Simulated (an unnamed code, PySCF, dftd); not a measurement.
System: C4H6, charge 0, singlet. C4H6 (SMILES [C@H]12C[C@@H]2C1).
B3LYP-D3(BJ)/def2-TZVP minimum from the unnamed code:
```
C
H 1 1.0762
C 1 1.4850 2 129.32
H 3 1.0762 1 129.32 2 0.00
C 3 1.4947 4 129.86 1 -81.22
H 5 1.0847 3 116.94 4 11.34
H 5 1.0895 6 114.30 3 146.14
C 3 1.4947 4 129.86 1 81.22
H 8 1.0847 3 116.94 4 -11.34
H 8 1.0895 9 114.30 1 146.14
```
Charge 0, spin multiplicity 1.

Quantity: enthalpy of formation at 298 K (by atomisation, with ideal-gas terms from PySCF's Hessian at B3LYP-D3(BJ)/def2-TZVP and the atoms' measured values of the G2/97 table; no spin-orbit terms), in kcal/mol. Open shells are spin-unrestricted; no spin-orbit coupling. Correlated methods leave the cores frozen. Rows without X2C or -DK are non-relativistic. CBS(X,Y): correlation extrapolated as X^-3, Hartree-Fock from the larger set. A bracket is a step between two methods taken in the basis named. The functionals are non-relativistic, so their misses hold any scalar relativity. Double hybrids freeze cores in their MP2 part. 'core' is core correlation in cc-pwCVTZ, 'X2C' scalar relativity in cc-pVTZ-DK, both at CCSD(T). For partners of very few electrons the exact lower level stands in for a higher one.

Measured: 51.9 kcal/mol, 217.1 kJ/mol (G2/97 table in ASE (Curtiss et al.)); atomic spin-orbit terms, which the calculations lack, would raise the computed values.

```
level                                                                            program  enthalpy of formation at 298 K (kcal/mol)  error against that value
------------------------------------------------------------------------  --------------  -----------------------------------------  ------------------------
r2SCAN/def2-TZVPD                                                                unnamed                                       50.3                      -1.6
B3LYP-D4/def2-TZVPD                                                      unnamed + dftd4                                       56.5                       4.6
r2SCANh-D4/def2-TZVPD                                                    unnamed + dftd4                                       53.7                       1.8
r2SCANh/def2-TZVPD                                                               unnamed                                       54.6                       2.7
CAM-B3LYP/def2-TZVPD                                                             unnamed                                       54.7                       2.8
wB97M-V/def2-TZVPD                                                               unnamed                                       51.4                      -0.5
B2PLYP-D3(BJ)/def2-TZVPD                                                 unnamed + dftd3                                       63.7                      11.8
B2GP-PLYP-D3(BJ)/def2-TZVPD                                              unnamed + dftd3                                       65.8                      13.9
MP2/cc-pVDZ                                                                      unnamed                                      108.2                      56.3
MP2/cc-pVQZ                                                                      unnamed                                       46.2                      -5.7
CCSD/cc-pVQZ                                                                     unnamed                                       81.3                      29.4
CCSDT(Q)/cc-pVDZ                                                                 unnamed                                      126.3                      74.4
CCSD(T)/CBS(cc-pVTZ,cc-pVQZ) + [CCSDT(Q) - CCSD(T)]/cc-pVDZ + core + X2C         unnamed                                       52.6                       0.7
```
